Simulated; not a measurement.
# AlH− (doublet): correlated methods under varied settings at distance Al1–H2 = 1.706 Å

What do other methods and options give for AlH− (doublet) at this geometry, and how long do they take?

The runs use an electronic-structure code, Gaussian basis; the settings change from run to run.

19 further runs of the same task are left out: 11 that didn't finish, 8 set aside as unsound or not needed.

### Step 1. The system

The geometry derives from a PBE0/def2-TZVPD stationary point (not a proven minimum). One bond is set to the value named and the two fragments are kept rigid.

2 atoms, charge -1, spin multiplicity 2.

Atoms are counted from 1 here; the program's logs count them from 0.

Bond lengths: Al1–H2 1.706 Å.

### Step 2. CCSDT/6-31G

The input, in.yaml:

```yaml
crystal:
  periodic: [false, false, false]
  atoms:
    - {symbol: Al, position_ang: [0.000000, 0.000000, 0.000000]}
    - {symbol: H, position_ang: [0.000000, 0.000000, 1.706067]}
basis:
  gaussian: {orbitals: 6-31G, fitting: {mean_field: def2-universal-jkfit}}
total_charge: -1
magnetization: {spin_polarized: false, initial_magnetization: 1}
hamiltonian: {xc: {name: r2SCAN}}
correlation: {method: ccsdt, electrons: outside_noble_gas}
```

On the command line:

```
$ dft run in.yaml --threads 1 --pin off --events-out ev --progress --plain --max-ram 2393MiB
```

Log:

```text
Functional definition: r2SCAN
  name "r2SCAN"
  cite "Furness, Kaplan, Ning, Perdew & Sun, J. Phys. Chem. Lett. 11, 8208 (2020) doi:10.1021/acs.jpclett.0c02405"
  cite "Furness, Kaplan, Ning, Perdew & Sun, J. Phys. Chem. Lett. 11, 9248 (2020) doi:10.1021/acs.jpclett.0c03077"
  parent r2scan
  parameter k0 = 0.174
  parameter k1 = 0.065
  parameter a1 = 4.9479
  exchange = r2scan_x(k0 = k0, k1 = k1, a1 = a1)
  correlation = r2scan_c
146 factors; integrals over basis functions are off by at most 1.2e-1 eV
mean field evaluation 1: about -6609.9789 eV, gradient 5.1e0 eV
mean field evaluation 2: about -6609.9785 eV, gradient 5.1e0 eV
mean field evaluation 4: about -6610.1284 eV, gradient 3.9e-1 eV
mean field evaluation 8: about -6610.1288 eV, gradient 2.7e-1 eV
mean field evaluation 16: about -6610.1259 eV, gradient 4.9e-1 eV
mean field -6610.13023961 eV, -242.9178057983 hartree, gradient 9.8e-6 eV, S^2 0.750000; 3 other end points of the search recorded, 0 dependent functions left out
mean field evaluation 32: about -6596.3014 eV, gradient 3.5e-3 eV
5 core orbitals not correlated: weight in the atoms' cores, before any rotation towards them, 1.000 or more for the frozen orbitals, at most 0.000 for the correlated occupied ones
reference -6596.20070141 eV, -242.4059047113 hartree; 3, 2 occupied and 7, 8 virtual orbitals, 146 factors
second order -0.80082107 eV of doubles, -0.05168554 eV of singles
cycle   1  -1.09256190 eV  change   -2.4e-1 eV  update   5.6e-2
cycle   2  -1.24099728 eV  change   -1.5e-1 eV  update   2.6e-2
cycle   3  -1.24906490 eV  change   -8.1e-3 eV  update   6.1e-3
cycle   4  -1.25031711 eV  change   -1.3e-3 eV  update   1.7e-3
cycle   5  -1.24984816 eV  change    4.7e-4 eV  update   6.5e-4
cycle   6  -1.24978784 eV  change    6.0e-5 eV  update   2.7e-4
cycle   7  -1.24988653 eV  change   -9.9e-5 eV  update   8.3e-5
cycle   8  -1.24982455 eV  change    6.2e-5 eV  update   2.2e-5
cycle   9  -1.24983006 eV  change   -5.5e-6 eV  update   6.4e-6
cycle  10  -1.24982979 eV  change    2.7e-7 eV  update   2.1e-6
cycle  11  -1.24982988 eV  change   -9.1e-8 eV  update   9.1e-7
cycle  12  -1.24982976 eV  change    1.2e-7 eV  update   3.5e-7
Total energy: -6597.45053117 eV, -242.4518351078 hartree
```

Run time: 1.4 s. Hardware: 1 thread of Arm Neoverse V2, shared host.

From the report: correlation -1.2498 eV; T1 0.016; largest double amplitude 0.10. The orbitals are Kohn-Sham ones, so correlation energy and T1 don't compare with those on Hartree-Fock orbitals.

### Step 3. CCSD(T) on UHF/aug-cc-pVDZ

The input, in.yaml:

```yaml
crystal:
  periodic: [false, false, false]
  atoms:
    - {symbol: Al, position_ang: [0.000000, 0.000000, 0.000000]}
    - {symbol: H, position_ang: [0.000000, 0.000000, 1.706067]}
basis:
  gaussian: {orbitals: aug-cc-pVDZ}
total_charge: -1
magnetization: {spin_polarized: true, initial_magnetization: 1}
hamiltonian: {pseudopotentials: {relativity: scalar}}
correlation: {method: ccsd_t, electrons: outside_noble_gas, diis_vectors: 2}
output: {forces: true}
```

Launched as before.

Log:

```text
Functional definition: HF
  name "HF"
  cite "Fock, Z. Phys. 61, 126 (1930) doi:10.1007/BF01340294"
  parent pbe
  exchange = exact_x
  correlation = 0
356 factors; integrals over basis functions are off by at most 5.8e-4 eV
mean field evaluation 1: about -6607.0684 eV, gradient 6.2e0 eV
mean field evaluation 2: about -6607.0683 eV, gradient 6.2e0 eV
mean field evaluation 4: about -6608.0146 eV, gradient 1.0e0 eV
mean field evaluation 8: about -6608.0978 eV, gradient 5.9e-2 eV
mean field evaluation 16: about -6608.1019 eV, gradient 2.9e-1 eV
mean field evaluation 32: about -6608.0978 eV, gradient 1.7e-2 eV
mean field evaluation 64: about -6607.8030 eV, gradient 1.7e0 eV
mean field evaluation 96: about -6608.0863 eV, gradient 5.5e-1 eV
mean field evaluation 128: about -6607.9993 eV, gradient 1.2e0 eV
mean field evaluation 160: about -6608.0970 eV, gradient 1.4e-1 eV
mean field evaluation 192: about -6608.0978 eV, gradient 1.4e-3 eV
mean field evaluation 224: about -6608.0115 eV, gradient 9.1e-1 eV
mean field evaluation 256: about -6606.5440 eV, gradient 5.7e-2 eV
mean field evaluation 288: about -6606.5317 eV, gradient 4.8e-1 eV
mean field evaluation 320: about -6606.1382 eV, gradient 7.1e-2 eV
mean field evaluation 352: about -6606.7829 eV, gradient 2.1e0 eV
mean field evaluation 384: about -6605.8477 eV, gradient 2.5e0 eV
mean field evaluation 416: about -6604.9657 eV, gradient 8.6e-2 eV
mean field evaluation 448: about -6608.0959 eV, gradient 1.2e-1 eV
mean field evaluation 480: about -6606.5442 eV, gradient 2.2e-2 eV
mean field evaluation 512: about -6607.6312 eV, gradient 1.9e0 eV
mean field evaluation 544: about -6603.2466 eV, gradient 4.8e0 eV
mean field evaluation 576: about -6603.5446 eV, gradient 5.3e0 eV
mean field evaluation 608: about -6606.1383 eV, gradient 1.0e-1 eV
mean field evaluation 640: about -6606.4124 eV, gradient 5.5e-1 eV
mean field evaluation 672: about -6605.6038 eV, gradient 5.9e-1 eV
mean field evaluation 704: about -6607.2624 eV, gradient 2.8e-2 eV
mean field -6608.10466781 eV, -242.8433674080 hartree, gradient 5.3e-6 eV, S^2 0.892801; 25 other end points of the search recorded, 0 dependent functions left out
determinant -6608.10466781 eV, -242.8433674080 hartree, with singles and doubles -6610.41163851 eV, -242.9281470172 hartree
determinant -6607.27501128 eV, -242.8128780926 hartree, with singles and doubles -6609.37388735 eV, -242.8900103657 hartree
determinant -6607.26494245 eV, -242.8125080700 hartree, with singles and doubles -6609.41076095 eV, -242.8913654455 hartree
determinant -6606.82440976 eV, -242.7963187922 hartree, with singles and doubles -6609.01505364 eV, -242.8768234700 hartree
determinant -6606.79374930 eV, -242.7951920412 hartree, with singles and doubles -6609.08637668 eV, -242.8794445435 hartree
determinant -6606.54431459 eV, -242.7860254846 hartree, with singles and doubles -6608.63174542 eV, -242.8627371526 hartree
determinant -6606.47675458 eV, -242.7835427001 hartree, with singles and doubles -6608.75724288 eV, -242.8673490994 hartree
determinant -6606.27750141 eV, -242.7762202812 hartree, with singles and doubles -6608.48892748 eV, -242.8574886902 hartree
determinant -6606.13863418 eV, -242.7711170045 hartree, with singles and doubles -6608.13710349 eV, -242.8445593971 hartree
determinant -6604.96453424 eV, -242.7279696276 hartree, with singles and doubles -6606.74611911 eV, -242.7934416640 hartree
determinant -6608.09782896 eV, -242.8431160848 hartree, with singles and doubles -6610.42109865 eV, -242.9284946710 hartree
determinant -6608.10466781 eV, -242.8433674080 hartree, with singles and doubles -6610.41731886 eV, -242.9283557662 hartree
determinant -6608.09782896 eV, -242.8431160848 hartree, with singles and doubles -6610.42078098 eV, -242.9284829969 hartree
5 core orbitals not correlated: weight in the atoms' cores, before any rotation towards them, 1.000 or more for the frozen orbitals, at most 0.000 for the correlated occupied ones
reference -6608.09782896 eV, -242.8431160848 hartree; 3, 2 occupied and 28, 29 virtual orbitals, 356 factors
second order -1.69344416 eV of doubles, -0.00000000 eV of singles
cycle   1  -2.32295016 eV  change    1.9e-6 eV  update   3.9e-6
cycle   2  -2.32294761 eV  change    2.6e-6 eV  update   2.7e-6
cycle   3  -2.32294693 eV  change    6.8e-7 eV  update   1.1e-6
cycle   4  -2.32294726 eV  change   -3.3e-7 eV  update   4.3e-7
perturbative correction -0.06403749 eV, -0.0023533344 hartree
the calculation of the forces begins
Total energy: -6610.48481371 eV, -242.9308361564 hartree
Relativity: scalar
Atom 0 at     0.000000     0.000000     0.000000 Å, force    -0.000000     0.000000    -0.012958 eV/Å
Atom 1 at     0.000000     0.000000     1.706067 Å, force     0.000000    -0.000000     0.012958 eV/Å
Dipole moment:     0.000000     0.000000     0.056765 e Å
```

Wall time 3.2 s (1 thread of Arm Neoverse V2, shared host).

From the report: ⟨S²⟩ of the determinant 0.772 (pure doublet: 0.75); correlation -2.3870 eV; T1 0.024; largest double amplitude 0.08.

### Step 4. NEVPT2(7,5)/def2-SVPD

The input, in.yaml:

```yaml
crystal:
  periodic: [false, false, false]
  atoms:
    - {symbol: Al, position_ang: [0.000000, 0.000000, 0.000000]}
    - {symbol: H, position_ang: [0.000000, 0.000000, 1.706067]}
basis:
  gaussian: {orbitals: def2-SVPD}
total_charge: -1
magnetization: {spin_polarized: false, initial_magnetization: 1}
correlation: {method: sc_nevpt2, electrons: all, active_space: {window: {electrons: 7, orbitals: 5}}}
accuracy: high
output: {forces: true}
```

Same command.

Log:

```text
Functional definition: HF
  name "HF"
  cite "Fock, Z. Phys. 61, 126 (1930) doi:10.1007/BF01340294"
  parent pbe
  exchange = exact_x
  correlation = 0
506 factors; integrals over basis functions are off by at most 3.4e-9 eV
mean field evaluation 1: about -6592.8755 eV, gradient 9.1e0 eV
mean field evaluation 2: about -6592.8765 eV, gradient 9.2e0 eV
mean field evaluation 4: about -6593.5306 eV, gradient 5.4e-1 eV
mean field evaluation 8: about -6593.5352 eV, gradient 2.4e-3 eV
mean field evaluation 16: about -6593.5352 eV, gradient 2.0e-5 eV
mean field evaluation 32: about -6594.7164 eV, gradient 3.4e-2 eV
mean field evaluation 64: about -6594.7158 eV, gradient 7.2e-2 eV
mean field -6594.71587881 eV, -242.3513384871 hartree, gradient 7.5e-9 eV, S^2 0.750000; 11 other end points of the search recorded, 0 dependent functions left out
reference -6594.71587881 eV, -242.3513384871 hartree; 8, 7 occupied and 24, 25 virtual orbitals, 506 factors
state -6595.12511302 eV, -242.3663775672 hartree
state -6595.12511302 eV, -242.3663775672 hartree; corrected -6596.54439524 eV, -242.4185352267 hartree
state -6595.11156797 eV, -242.3658797956 hartree
state -6595.11156797 eV, -242.3658797956 hartree; corrected -6596.45346056 eV, -242.4151934389 hartree
state -6595.12511302 eV, -242.3663775672 hartree; corrected -6596.54439524 eV, -242.4185352267 hartree
1 active orbitals were swapped for others, from the solution at -6595.11156797 eV, -242.3658797956 hartree to that at -6595.12511302 eV, -242.3663775672 hartree; typed "places" are swapped only where nearly empty or full, and so, without "given_window_search", are "orbital_numbers", "shells" and a window whose orbitals a file names under [Active]
WARN: 2 active orbitals are nearly empty or full. The corrections depend on them more than the energy does, and are more stable in an active space without them
the calculation of the forces begins
WARN: the results are in doubt because close orbitals or states may skew the forces
Total energy: -6596.54439524 eV, -242.4185352267 hartree
Atom 0 at     0.000000     0.000000     0.000000 Å, force     0.000000    -0.000000     0.180266 eV/Å
Atom 1 at     0.000000     0.000000     1.706067 Å, force    -0.000000     0.000000    -0.180266 eV/Å
Dipole moment:     0.000000     0.008234     0.022709 e Å
In doubt: close orbitals or states may skew the forces
```

Run time: 1.6 s. Hardware: 1 thread of Arm Neoverse V2, shared host.

From the report: 22 determinants; active occupations 2.00, 2.00, 1.91, 1.00, 0.09. Mind the lines of doubt at the end of the log.

(Part 1 of 2 ends here.)
